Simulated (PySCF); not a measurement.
# C2H4O (acetaldehyde) at M06-L/def2-SVPD

Aim: the vertical ionisation energy of C2H4O (acetaldehyde) at M06-L/def2-SVPD, from 2 runs. The job is set up through a Python script.

Program for the calculation: PySCF 2.14.0.

3 further runs of the same task are left out: 3 set aside as unsound or not needed.

## Step 1: The system as given

C2H4O: 7 atoms, total charge 0, spin state singlet. As SMILES, `CC=O`. Geometry: relaxed at GFN2-xTB.

Bond lengths: C1–C2 1.499 Å, C2–O3 1.198 Å, C1–H4 1.089 Å, C1–H5 1.089 Å, C1–H6 1.085 Å, C2–H7 1.108 Å. Angles: C1–C2–O3 124.8°, C1–C2–H7 114.6°, O3–C2–H7 120.6°, C2–C1–H4 108.9°, C2–C1–H5 109.3°, C2–C1–H6 111.9°, H4–C1–H5 107.0°, H4–C1–H6 109.7°, H5–C1–H6 110.0°.

## Step 2: The energy at M06-L/def2-SVPD

The input, job.py:

```python
from pyscf import gto, dft

mol = gto.M(
    atom='''
C       -0.508020       0.328100      -0.228290
C        0.673160      -0.419700       0.312500
O        1.208210      -1.341800      -0.233890
H       -1.346990      -0.359890      -0.325590
H       -0.276690       0.690390      -1.228750
H       -0.789060       1.158230       0.410870
H        1.039390      -0.055330       1.293150
''',
    verbose=4,
    basis='def2-svpd',
    max_memory=1860,
)

mf = dft.RKS(mol)
mf.xc = 'm06-l'
mf.grids.level = 5
mf.conv_tol = 1e-10
mf.kernel()
if not mf.converged:
    mf = mf.newton().run(mf.mo_coeff, mf.mo_occ)

e_final = mf.e_tot
print('Final energy', e_final)
```

Run with:

```
$ OMP_NUM_THREADS=1 python job.py
```

Output:

```text
PySCF version 2.14.0

[INPUT] num. atoms = 7
[INPUT] num. electrons = 24
[INPUT] charge = 0
[INPUT] spin (= nelec alpha-beta = 2S) = 0
[INPUT] symmetry False subgroup None
[INPUT] Mole.unit = angstrom
[INPUT] Symbol           X                Y                Z      unit          X                Y                Z       unit  Magmom
[INPUT]  1 C     -0.508020000000   0.328100000000  -0.228290000000 AA   -0.960018665802   0.620019141470  -0.431405576977 Bohr   0.0
[INPUT]  2 C      0.673160000000  -0.419700000000   0.312500000000 AA    1.272088038012  -0.793118054480   0.590539413927 Bohr   0.0
[INPUT]  3 O      1.208210000000  -1.341800000000  -0.233890000000 AA    2.283186000961  -2.535634513941  -0.441988043275 Bohr   0.0
[INPUT]  4 H     -1.346990000000  -0.359890000000  -0.325590000000 AA   -2.545442192528  -0.680093534970  -0.615275928897 Bohr   0.0
[INPUT]  5 H     -0.276690000000   0.690390000000  -1.228750000000 AA   -0.522868321406   1.304648019138  -2.322000975559 Bohr   0.0
[INPUT]  6 H     -0.789060000000   1.158230000000   0.410870000000 AA   -1.491107295849   2.188737489255   0.776431772800 Bohr   0.0
[INPUT]  7 H      1.039390000000  -0.055330000000   1.293150000000 AA    1.964162436612  -0.104558546472   2.443699337981 Bohr   0.0

nuclear repulsion = 70.0533354018255
number of shells = 41
number of NR pGTOs = 133
number of NR cGTOs = 95
basis = def2-svpd
ecp = {}

******** <class 'pyscf.dft.rks.RKS'> ********
method = RKS
initial guess = minao
damping factor = 0
level_shift factor = 0
DIIS = <class 'pyscf.scf.diis.CDIIS'>
diis_start_cycle = 1
diis_space = 8
diis_damp = 0
SCF conv_tol = 1e-10
SCF conv_tol_grad = None
SCF max_cycles = 50
direct_scf = True
direct_scf_tol = 1e-13
XC library pyscf.dft.libxc version 7.0.0
    S. Lehtola, C. Steigemann, M. J.T. Oliveira, and M. A.L. Marques.,  SoftwareX 7, 1–5 (2018)
XC functionals = m06-l
    Y. Zhao and D. G. Truhlar.,  Theor. Chem. Acc. 120, 215 (2008)
radial grids:
    Treutler-Ahlrichs [JCP 102, 346 (1995); DOI:10.1063/1.469408] (M4) radial grids

becke partition: Becke, JCP 88, 2547 (1988); DOI:10.1063/1.454033
pruning grids: <function nwchem_prune>
grids dens level: 5
symmetrized grids: False
atomic radii adjust function: <function treutler_atomic_radii_adjust>
small_rho_cutoff = 0
Set gradient conv threshold to 1e-05
Initial guess from minao.
tot grids = 223096
init E= -153.840202780203
  HOMO = -0.333518588685  LUMO = -0.123327126663141  gap/eV = 5.71960
cycle= 1 E= -153.590380073901  delta_E= 0.25  |g|= 0.726  |ddm|=  3.2
  HOMO = -0.0793371607869013  LUMO = 0.0142872520305981  gap/eV = 2.54765
cycle= 2 E= -152.927897307361  delta_E= 0.662  |g|= 1.88  |ddm|= 3.04
  HOMO = -0.224474207317345  LUMO = -0.0534697891890956  gap/eV = 4.65327
cycle= 3 E= -153.692176102098  delta_E= -0.764  |g|= 0.187  |ddm|= 2.36
  HOMO = -0.23368527519449  LUMO = -0.0681206414541795  gap/eV = 4.50524
cycle= 4 E= -153.699547985217  delta_E= -0.00737  |g|= 0.0846  |ddm|= 0.325
  HOMO = -0.22991232732405  LUMO = -0.0636793802091056  gap/eV = 4.52343
cycle= 5 E= -153.701287145248  delta_E= -0.00174  |g|= 0.009  |ddm|= 0.128
  HOMO = -0.229370920378829  LUMO = -0.0627484088780208  gap/eV = 4.53403
cycle= 6 E= -153.701310321037  delta_E= -2.32e-05  |g|= 0.00195  |ddm|= 0.0414
  HOMO = -0.229589906062043  LUMO = -0.062929459993661  gap/eV = 4.53506
cycle= 7 E= -153.701311308977  delta_E= -9.88e-07  |g|= 0.000606  |ddm|= 0.00893
  HOMO = -0.229490515985594  LUMO = -0.0628179010490899  gap/eV = 4.53539
cycle= 8 E= -153.701311393221  delta_E= -8.42e-08  |g|= 0.000238  |ddm|= 0.00195
  HOMO = -0.229514832204061  LUMO = -0.062853151305521  gap/eV = 4.53510
cycle= 9 E= -153.701311407713  delta_E= -1.45e-08  |g|= 4.42e-05  |ddm|= 0.000504
  HOMO = -0.229505697273877  LUMO = -0.062843389070169  gap/eV = 4.53511
cycle= 10 E= -153.701311408254  delta_E= -5.41e-10  |g|= 6.23e-06  |ddm|= 0.000216
  HOMO = -0.229505243430691  LUMO = -0.0628429957713688  gap/eV = 4.53511
cycle= 11 E= -153.701311408265  delta_E= -1.05e-11  |g|= 2e-06  |ddm|= 5.58e-05
  HOMO = -0.229505753873362  LUMO = -0.0628432740317804  gap/eV = 4.53512
Extra cycle  E= -153.701311408262  delta_E= 2.02e-12  |g|= 3.73e-06  |ddm|= 7.65e-06
converged SCF energy = -153.701311408262
Final energy -153.70131140826248
```

Run time: 33 s. Hardware: 1 thread of Intel Xeon Platinum 8488C (Sapphire Rapids), shared host; peak memory 0.51 GiB.

## Step 3: The doublet cation, same level

The input, input.py:

```python
from pyscf import gto, dft

system = gto.Mole()
system.atom = '''
C       -0.508020       0.328100      -0.228290
C        0.673160      -0.419700       0.312500
O        1.208210      -1.341800      -0.233890
H       -1.346990      -0.359890      -0.325590
H       -0.276690       0.690390      -1.228750
H       -0.789060       1.158230       0.410870
H        1.039390      -0.055330       1.293150
'''
system.max_memory = 1860
system.spin = 1
system.basis = 'def2-svpd'
system.charge = 1
system.verbose = 3
system.build()

myscf = dft.UKS(system, xc='m06-l')
myscf.grids.level = 5
myscf.conv_tol = 1e-10
myscf.kernel()
if not myscf.converged:
    myscf = myscf.newton().run(myscf.mo_coeff, myscf.mo_occ)

etot = myscf.e_tot
print('Final energy', etot)
```

Run with:

```
$ OMP_NUM_THREADS=1 python input.py
```

Output:

```text
WARN: HOMO -0.333518588684998 >= LUMO -0.333518588685001

converged SCF energy = -153.330263310254  <S^2> = 0.75699526  2S+1 = 2.0069831
Final energy -153.33026331025363
```

It took 74 s on 1 thread of Intel Xeon Platinum 8488C (Sapphire Rapids), shared host; peak memory 0.53 GiB.

## Step 4: What came out

At M06-L/def2-SVPD:

| quantity | value |
| --- | --- |
| singlet C2H4O: total energy | -153.70131 Eh |
| singlet C2H4O: dipole moment | 2.72 D |
| singlet C2H4O: HOMO energy | -6.25 eV |
| singlet C2H4O: LUMO energy | -1.71 eV |
| singlet C2H4O: HOMO–LUMO gap | 4.54 eV |
| doublet cation: total energy | -153.33026 Eh |
| doublet cation: HOMO energy (highest over α and β) | -16.27 eV |
| doublet cation: LUMO energy (lowest over α and β) | -13.89 eV |
| doublet cation: ⟨S²⟩ | 0.757 |
| vertical ionisation energy (to the doublet cation) | 10.097 eV |

What this shows: The vertical ionisation energy comes to 10.10 eV (233 kcal/mol). The negative HOMO energy of the first species, 6.25 eV, lies 3.85 eV below that difference. Mulliken charges (singlet C2H4O) run from -0.36 on O3 to +0.15 on C2; in a basis this large or diffuse they mean little.
